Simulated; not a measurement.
# BH2(NCO) (CH₂BNO): inputs that go wrong

Aim: try 2 inputs for BH2(NCO) (CH₂BNO) as typed, read how each ends, and find what has to change.

Method: the settings change from run to run; program: unnamed code, Gaussian basis.

### Step 1. The relaxed structure

The geometry comes from an earlier relaxation with PBE-D4 in a triple-zeta def2 set; it is a stationary point.

6 atoms, charge 0, spin multiplicity 1.

Atoms are counted from 1 here; the program's logs count them from 0.

Bond lengths: B1–H2 1.202 Å, B1–H3 1.200 Å, B1–N4 1.409 Å, N4–C5 1.209 Å, C5–O6 1.176 Å. Angles: H2–B1–H3 122.2°, H2–B1–N4 119.3°, H3–B1–N4 118.5°, B1–N4–C5 158.4°, N4–C5–O6 175.5°.

### Step 2. Attempt 1

in.yaml

```yaml
crystal:
  periodic: [false, false, false]
  atoms:
    - {symbol: B, position_ang: [0.515672, 0.963512, 0.000299]}
    - {symbol: H, position_ang: [1.699535, 0.761903, 0.055908]}
    - {symbol: H, position_ang: [0.056939, 2.071190, -0.045222]}
    - {symbol: N, position_ang: [-0.370235, -0.132619, -0.011664]}
    - {symbol: C, position_ang: [-0.731956, -1.286245, -0.001801]}
    - {symbol: O, position_ang: [-1.169965, -2.377740, 0.002470]}
basis:
  gaussian: {orbitals: x2c-TZVPPall}
total_charge: -1
magnetization: {spin_polarized: true, initial_magnetization: 1}
hamiltonian: {xc: {name: HF}}
correlation: {method: mp2, frozen_orbitals: {B: 9}}
scf: {omitted_lower_state_checks: [starts]}
output: {forces: true}
```

Command:

```console
$ dft run in.yaml --threads 4 --pin off --events-out ev --progress --plain --max-ram 3916MiB
```

The program printed:

```text
Functional definition: HF
  name "HF"
  cite "Fock, Z. Phys. 61, 126 (1930) doi:10.1007/BF01340294"
  parent pbe
  exchange = exact_x
  correlation = 0
these checks for a lower state are left out or cut short: starts
Error: "frozen_orbitals" has no count for H
```

It took 0.05 s on 4 threads of Arm Neoverse V2, shared host.

Diagnosis: The program refused the input. Frozen orbitals are typed for one element alone, and the program wants a count for each. It also asks for charge -1 and multiplicity 2, another species or state than the molecule above. Cure: leave frozen_orbitals out, or give every element a count that its core really has, and set charge and spin to those of the species named.

### Step 3. Attempt 2

in.yaml

```yaml
crystal:
  periodic: [false, false, false]
  atoms:
    - {symbol: B, position_ang: [0.974480, 1.820774, 0.000565]}
    - {symbol: H, position_ang: [3.211656, 1.439788, 0.105651]}
    - {symbol: H, position_ang: [0.107600, 3.913983, -0.085458]}
    - {symbol: N, position_ang: [-0.699642, -0.250614, -0.022041]}
    - {symbol: C, position_ang: [-1.383198, -2.430651, -0.003404]}
    - {symbol: O, position_ang: [-2.210915, -4.493279, 0.004669]}
basis:
  gaussian: {orbitals: def2-TZVP}
hamiltonian: {xc: {name: SPW92}}
output: {forces: true}
```

Same command.

The program printed (excerpt; [...] marks lines left out):

```text
Functional definition: SPW92
  name "SPW92"
  cite "Dirac, Proc. Camb. Phil. Soc. 26, 376 (1930) doi:10.1017/S0305004100016108"
  cite "Slater, Phys. Rev. 81, 385 (1951) doi:10.1103/PhysRev.81.385"
  cite "Perdew & Wang, Phys. Rev. B 45, 13244 (1992) doi:10.1103/PhysRevB.45.13244"
[...]
743 factors; their error is unknown
[...]
mean field -5213.25235444 eV, -191.5834903563 hartree, gradient 3.6e-6 eV, S^2 0.000000; 10 other end points of the search recorded, 0 dependent functions left out
[...]
reference -5213.25239805 eV, -191.5834919589 hartree; 14, 14 occupied and 122, 122 virtual orbitals, 743 factors
Total energy: -5213.25239805 eV, -191.5834919589 hartree
Atom 0 at     0.974480     1.820774     0.000565 Å, force     0.485516    -0.107121     0.023503 eV/Å
Atom 1 at     3.211656     1.439788     0.105651 Å, force    -2.293768     0.397583    -0.107970 eV/Å
Atom 2 at     0.107600     3.913983    -0.085458 Å, force     0.759032    -2.111128     0.081949 eV/Å
Atom 3 at    -0.699642    -0.250614    -0.022041 Å, force    -0.316112    -1.360594     0.013995 eV/Å
Atom 4 at    -1.383198    -2.430651    -0.003404 Å, force    -0.348597    -1.312161     0.010492 eV/Å
Atom 5 at    -2.210915    -4.493279     0.004669 Å, force     1.713929     4.493421    -0.021969 eV/Å
Dipole moment:     0.593020     1.138488    -0.000098 e Å
```

Wall time 2.7 s (4 threads of Arm Neoverse V2, shared host).

Diagnosis: It ended without an error, which proves nothing about the input. The coordinates are in bohr but typed as ångström. The shortest distance is 2.22 Å (C5–O6), against 1.18 Å in the relaxed molecule. Its energy is no property of the relaxed molecule. To mend it, take the coordinates from the file in ångström.

### Step 4. How the tries ended

```tsv
attempt	level	ended	cause	time
1	MP2/x2c-TZVPPall	refused	frozen orbitals are typed for one element alone, and the program wants a count for each	0.05 s
2	SPW92/def2-TZVP	converged	the coordinates are in bohr but typed as ångström	2.7 s
```

1 refused, 1 converged. A refusal costs next to no computing time. The dangerous case is the input that converges on a wrong geometry, charge, spin, basis or grid: often only a look at the input shows it.
